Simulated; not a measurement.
# B2H (quartet): one geometry, many settings at distance B1–B2 = 5.189 Å, part 2 of 2

Gaussian basis; the settings change from run to run.

### 8 CCSDT(Q)/B on ROHF/6-31G

Input file in.yaml:

```yaml
crystal:
  periodic: [false, false, false]
  atoms:
    - {symbol: B, position_ang: [0.000000, 0.000000, 1.336918]}
    - {symbol: B, position_ang: [0.000000, 0.000000, -3.852082]}
    - {symbol: H, position_ang: [0.000000, 0.000000, 2.515165]}
basis:
  gaussian: {orbitals: 6-31G}
magnetization: {spin_polarized: false, initial_magnetization: 3}
correlation: {method: ccsdt_q_b, electrons: valence}
```

Run with:

```sh
dft run in.yaml --threads 1 --pin off --events-out ev --progress --plain --max-ram 2393MiB
```

What it wrote:

```text
Functional definition: HF
  name "HF"
  cite "Fock, Z. Phys. 61, 126 (1930) doi:10.1007/BF01340294"
  parent pbe
  exchange = exact_x
  correlation = 0
431 factors; integrals over basis functions are off by at most 9.9e-8 eV
mean field evaluation 1: about -1342.7953 eV, gradient 1.3e1 eV
mean field evaluation 2: about -1342.7959 eV, gradient 1.3e1 eV
mean field evaluation 4: about -1341.5344 eV, gradient 1.7e1 eV
mean field evaluation 8: about -1346.4557 eV, gradient 1.7e0 eV
mean field evaluation 16: about -1350.2409 eV, gradient 2.1e-6 eV
mean field evaluation 32: about -1350.2369 eV, gradient 4.4e-2 eV
mean field evaluation 64: about -1350.2387 eV, gradient 7.5e-4 eV
mean field evaluation 96: about -1350.2408 eV, gradient 5.5e-3 eV
mean field evaluation 128: about -1350.2429 eV, gradient 1.3e-1 eV
mean field evaluation 160: about -1343.5532 eV, gradient 1.8e0 eV
mean field evaluation 192: about -1350.2408 eV, gradient 1.1e-2 eV
mean field evaluation 224: about -1350.2395 eV, gradient 4.1e-2 eV
mean field evaluation 256: about -1348.3504 eV, gradient 4.6e-3 eV
mean field evaluation 288: about -1350.2397 eV, gradient 1.5e-1 eV
mean field evaluation 320: about -1350.2403 eV, gradient 1.2e-1 eV
mean field evaluation 352: about -1347.3811 eV, gradient 6.1e0 eV
mean field evaluation 384: about -1346.0216 eV, gradient 1.4e0 eV
mean field evaluation 416: about -1343.5675 eV, gradient 2.4e-1 eV
mean field evaluation 448: about -1343.5628 eV, gradient 3.3e-1 eV
mean field evaluation 480: about -1343.2202 eV, gradient 3.5e0 eV
mean field evaluation 512: about -1343.4277 eV, gradient 1.8e0 eV
mean field evaluation 544: about -1343.3708 eV, gradient 4.7e-2 eV
mean field evaluation 576: about -1342.0340 eV, gradient 9.2e-1 eV
mean field evaluation 608: about -1350.2395 eV, gradient 8.9e-4 eV
mean field evaluation 640: about -1348.3526 eV, gradient 9.9e-2 eV
mean field evaluation 672: about -1348.3018 eV, gradient 7.6e-1 eV
mean field evaluation 704: about -1350.2110 eV, gradient 1.2e0 eV
mean field evaluation 736: about -1348.3187 eV, gradient 9.0e-2 eV
mean field evaluation 768: about -1350.2369 eV, gradient 4.7e-2 eV
mean field -1350.24085214 eV, -49.6204360902 hartree, gradient 2.1e-6 eV, S^2 3.750000; 17 other end points of the search recorded, 0 dependent functions left out
mean field evaluation 800: about -1350.2509 eV, gradient 3.0e-2 eV
mean field evaluation 832: about -1349.9764 eV, gradient 1.9e0 eV
mean field evaluation 864: about -1350.2525 eV, gradient 4.1e-4 eV
mean field evaluation 896: about -1346.8609 eV, gradient 7.5e-1 eV
determinant -1350.24085214 eV, -49.6204360902 hartree, with singles and doubles -1352.26949220 eV, -49.6949872370 hartree
determinant -1350.23950189 eV, -49.6203864693 hartree, with singles and doubles -1352.26787832 eV, -49.6949279281 hartree
determinant -1350.23873551 eV, -49.6203583053 hartree, with singles and doubles -1352.26741019 eV, -49.6949107248 hartree
determinant -1348.35039764 eV, -49.5509631686 hartree, with singles and doubles -1350.13746740 eV, -49.6166367709 hartree
determinant -1348.31878132 eV, -49.5498012903 hartree, with singles and doubles -1350.11213351 eV, -49.6157057674 hartree
determinant -1350.24085214 eV, -49.6204360902 hartree, with singles and doubles -1352.27152747 eV, -49.6950620318 hartree
determinant -1350.23950189 eV, -49.6203864693 hartree, with singles and doubles -1352.26990536 eV, -49.6950024205 hartree
determinant -1350.23873551 eV, -49.6203583053 hartree, with singles and doubles -1352.26944717 eV, -49.6949855824 hartree
2 core orbitals not correlated: weight in the atoms' cores, before any rotation towards them, 1.000 or more for the frozen orbitals, at most 0.000 for the correlated occupied ones
reference -1350.24085214 eV, -49.6204360902 hartree; 5, 2 occupied and 13, 16 virtual orbitals, 431 factors
second order -1.22628138 eV of doubles, -0.00642074 eV of singles
cycle   1  -1.68151679 eV  change   -4.5e-1 eV  update   7.1e-2
cycle   2  -2.03826662 eV  change   -3.6e-1 eV  update   3.6e-2
cycle   3  -2.05133441 eV  change   -1.3e-2 eV  update   7.3e-3
cycle   4  -2.06060348 eV  change   -9.3e-3 eV  update   2.6e-3
cycle   5  -2.05500302 eV  change    5.6e-3 eV  update   7.6e-4
cycle   6  -2.05752582 eV  change   -2.5e-3 eV  update   2.9e-4
cycle   7  -2.05757714 eV  change   -5.1e-5 eV  update   1.1e-4
cycle   8  -2.05732857 eV  change    2.5e-4 eV  update   7.9e-5
cycle   9  -2.05736361 eV  change   -3.5e-5 eV  update   6.0e-5
cycle  10  -2.05740731 eV  change   -4.4e-5 eV  update   5.5e-5
cycle  11  -2.05740657 eV  change    7.4e-7 eV  update   5.3e-5
cycle  12  -2.05740402 eV  change    2.6e-6 eV  update   5.1e-5
cycle  13  -2.05740100 eV  change    3.0e-6 eV  update   5.0e-5
cycle  14  -2.05740234 eV  change   -1.3e-6 eV  update   5.0e-5
cycle  15  -2.05740874 eV  change   -6.4e-6 eV  update   5.1e-5
cycle  16  -2.05741682 eV  change   -8.1e-6 eV  update   8.4e-5
cycle  17  -2.05742143 eV  change   -4.6e-6 eV  update   4.7e-4
cycle  18  -2.05741737 eV  change    4.1e-6 eV  update   1.3e-3
cycle  19  -2.05741614 eV  change    1.2e-6 eV  update   1.1e-3
cycle  20  -2.05742212 eV  change   -6.0e-6 eV  update   6.6e-4
cycle  21  -2.05743294 eV  change   -1.1e-5 eV  update   2.0e-4
cycle  22  -2.05743983 eV  change   -6.9e-6 eV  update   1.2e-4
cycle  23  -2.05744068 eV  change   -8.5e-7 eV  update   5.8e-5
cycle  24  -2.05743810 eV  change    2.6e-6 eV  update   4.6e-5
cycle  25  -2.05743468 eV  change    3.4e-6 eV  update   4.6e-5
cycle  26  -2.05743483 eV  change   -1.6e-7 eV  update   4.3e-5
cycle  27  -2.05743585 eV  change   -1.0e-6 eV  update   3.4e-5
cycle  28  -2.05743648 eV  change   -6.3e-7 eV  update   4.7e-5
cycle  29  -2.05743652 eV  change   -3.7e-8 eV  update   6.2e-5
cycle  30  -2.05743640 eV  change    1.2e-7 eV  update   8.4e-5
cycle  31  -2.05743627 eV  change    1.3e-7 eV  update   3.9e-5
cycle  32  -2.05743620 eV  change    7.3e-8 eV  update   7.1e-6
cycle  33  -2.05743620 eV  change    3.0e-9 eV  update   3.1e-6
cycle  34  -2.05743647 eV  change   -2.7e-7 eV  update   1.4e-6
cycle  35  -2.05743647 eV  change   -8.2e-9 eV  update   7.1e-6
cycle  36  -2.05743641 eV  change    6.6e-8 eV  update   1.6e-6
cycle  37  -2.05743625 eV  change    1.6e-7 eV  update   6.6e-6
cycle  38  -2.05743629 eV  change   -4.5e-8 eV  update   5.4e-6
cycle  39  -2.05743647 eV  change   -1.8e-7 eV  update   3.8e-6
cycle  40  -2.05743659 eV  change   -1.1e-7 eV  update   1.5e-5
cycle  41  -2.05743636 eV  change    2.3e-7 eV  update   1.7e-5
cycle  42  -2.05743633 eV  change    2.9e-8 eV  update   2.4e-5
cycle  43  -2.05743643 eV  change   -1.0e-7 eV  update   4.9e-6
cycle  44  -2.05743658 eV  change   -1.5e-7 eV  update   5.2e-6
cycle  45  -2.05743668 eV  change   -9.8e-8 eV  update   5.7e-6
cycle   1  -2.05743660 eV  update   3.4e-6
cycle   2  -2.05743654 eV  change    5.6e-8 eV  update   3.5e-6
cycle   3  -2.05743646 eV  change    8.4e-8 eV  update   5.4e-6
cycle   4  -2.05743643 eV  change    2.8e-8 eV  update   2.5e-6
cycle   5  -2.05743645 eV  change   -1.8e-8 eV  update   1.6e-6
cycle   6  -2.05743649 eV  change   -4.4e-8 eV  update   3.2e-7
perturbative correction -0.00011681 eV, -0.0000042925 hartree
Total energy: -1352.29840544 eV, -49.6960497792 hartree
```

Wall time 5.5 s (1 thread of Arm Neoverse V1, shared host).

From the report: correlation -2.0576 eV; T1 0.010; largest double amplitude 0.15.

### 9 NEVPT4(SD)(3,7)/def2-SVP

Changes to in.yaml since step 8:

```diff
@@ -7,4 +7,4 @@
 basis:
-  gaussian: {orbitals: 6-31G}
+  gaussian: {orbitals: def2-SVP, point_charges: [{charge: 1.00, position_ang: [3.521, -0.449, -0.371]}]}
 magnetization: {spin_polarized: false, initial_magnetization: 3}
-correlation: {method: ccsdt_q_b, electrons: valence}
+correlation: {method: fic_nevpt4_sd, electrons: outside_noble_gas, active_space: {window: {electrons: 3, orbitals: 7}}}
```

Same command.

What it wrote (excerpt; [...] marks lines left out):

```text
Functional definition: HF
  name "HF"
  cite "Fock, Z. Phys. 61, 126 (1930) doi:10.1007/BF01340294"
  parent pbe
[...]
341 factors; integrals over basis functions are off by at most 1.1e-3 eV
[...]
mean field -1349.55601043 eV, -49.5952686213 hartree, gradient 7.4e-6 eV, S^2 3.750000; 15 other end points of the search recorded, 0 dependent functions left out
reference -1349.55601043 eV, -49.5952686213 hartree; 7, 4 occupied and 26, 29 virtual orbitals, 341 factors
state -1349.68017953 eV, -49.5998317517 hartree
state -1349.68017953 eV, -49.5998317517 hartree; corrected -1352.55331464 eV, -49.7054175195 hartree
Total energy: -1352.55331464 eV, -49.7054175195 hartree
```

Wall time 1.9 s (1 thread of Arm Neoverse V1, shared host).

From the report: 35 determinants; active occupations 1.00, 1.00, 1.00, 0.00, 0.00, 0.00, 0.00.

### 10 CCSDT on UHF/6-31G

Input file in.yaml:

```yaml
crystal:
  periodic: [false, false, false]
  atoms:
    - {symbol: B, position_ang: [0.000000, 0.000000, 1.336918]}
    - {symbol: B, position_ang: [0.000000, 0.000000, -3.852082]}
    - {symbol: H, position_ang: [0.000000, 0.000000, 2.515165]}
basis:
  gaussian: {orbitals: 6-31G}
magnetization: {spin_polarized: true, initial_magnetization: 3}
correlation: {method: ccsdt, electrons: outside_noble_gas}
accuracy: high
output: {forces: true}
```

The command is unchanged.

What it wrote (excerpt; [...] marks lines left out):

```text
Functional definition: HF
  name "HF"
  cite "Fock, Z. Phys. 61, 126 (1930) doi:10.1007/BF01340294"
  parent pbe
[...]
445 factors; integrals over basis functions are off by at most 2.6e-9 eV
[...]
mean field -1350.25099203 eV, -49.6208087240 hartree, gradient 1.4e-8 eV, S^2 3.751064; 28 other end points of the search recorded, 0 dependent functions left out
determinant -1350.25099203 eV, -49.6208087240 hartree, with singles and doubles -1352.26967347 eV, -49.6949938987 hartree
determinant -1350.24949091 eV, -49.6207535590 hartree, with singles and doubles -1352.26807866 eV, -49.6949352906 hartree
determinant -1350.24888747 eV, -49.6207313831 hartree, with singles and doubles -1352.26759068 eV, -49.6949173574 hartree
determinant -1348.35058784 eV, -49.5509701582 hartree, with singles and doubles -1350.13783460 eV, -49.6166502651 hartree
[...]
determinant -1350.24888747 eV, -49.6207313831 hartree, with singles and doubles -1352.26959151 eV, -49.6949908867 hartree
2 core orbitals not correlated: weight in the atoms' cores, before any rotation towards them, 1.000 or more for the frozen orbitals, at most 0.000 for the correlated occupied ones
reference -1350.25099203 eV, -49.6208087240 hartree; 5, 2 occupied and 13, 16 virtual orbitals, 445 factors
second order -1.22468833 eV of doubles, -0.00000000 eV of singles
cycle   1  -1.67077118 eV  change   -4.5e-1 eV  update   7.1e-2
[...]
cycle  82  -2.04760907 eV  change  -1.2e-11 eV  update  8.1e-10
[...]
Total energy: -1352.29860109 eV, -49.6960569692 hartree
Atom 0 at     0.000000     0.000000     1.336918 Å, force    -0.000000    -0.000000    -0.714769 eV/Å
Atom 1 at     0.000000     0.000000    -3.852082 Å, force    -0.000000     0.000000     0.005471 eV/Å
Atom 2 at     0.000000     0.000000     2.515165 Å, force     0.000000     0.000000     0.709299 eV/Å
Dipole moment:     0.000000     0.000000     0.030030 e Å
```

Run time: 12 s. Hardware: 1 thread of Arm Neoverse V1, shared host.

From the report: ⟨S²⟩ of the determinant 3.751 (pure quartet: 3.75); correlation -2.0476 eV; T1 0.010; largest double amplitude 0.15.

### 11 All runs side by side

Where basis and cores are those of an earlier FCI/6-31G run (-1352.2995 eV), and the state is the same kind, the miss against it is given. † marks a result that the program doubts.

```tsv
level	correlated	functions	energy (eV)	from FCI (meV)	time
MRCISD+Q(5,4)/6-31G (mean of several states)	all	20	-1348.9918		1.8 s
BCCD on UHF/6-31++G** (beside a point charge)	outside noble gas	44	-1353.9163		0.66 s
MP2 on UHF/6-31G	outside noble gas	20	-1351.4751	824.4	0.3 s
NEVPT4(SD)(5,4)/6-31G* †	valence	32	-1353.0568		0.42 s
CASCI(5,7)/6-31G		20	-1350.8939	1405.6	0.24 s
MP2 on ROHF/6-31G	all	20	-1351.5338		0.51 s
CCSDT(Q)/B on ROHF/6-31G	valence	20	-1352.2984	1.1	5.5 s
NEVPT4(SD)(3,7)/def2-SVP (beside a point charge)	outside noble gas	33	-1352.5533		1.9 s
CCSDT on UHF/6-31G	outside noble gas	20	-1352.2986	0.9	12 s
```

### 12 What came out

The summary covers parts 1 to 2.

| quantity | value |
| --- | --- |
| runs | 9 |
| quickest | CASCI(5,7)/6-31G, 0.24 s |
| slowest | CCSDT on UHF/6-31G, 12 s |

What this shows: Total energies in different bases, with other cores or another treatment of relativity can't be set against each other. CCSDT on UHF/6-31G took 48 times as long as CASCI(5,7)/6-31G; the jobs differ in more than the method. Among the correlated runs with a miss given, it spans +1 to +824 meV. Hartree-Fock, CASSCF and CASCI lack dynamic correlation by design.
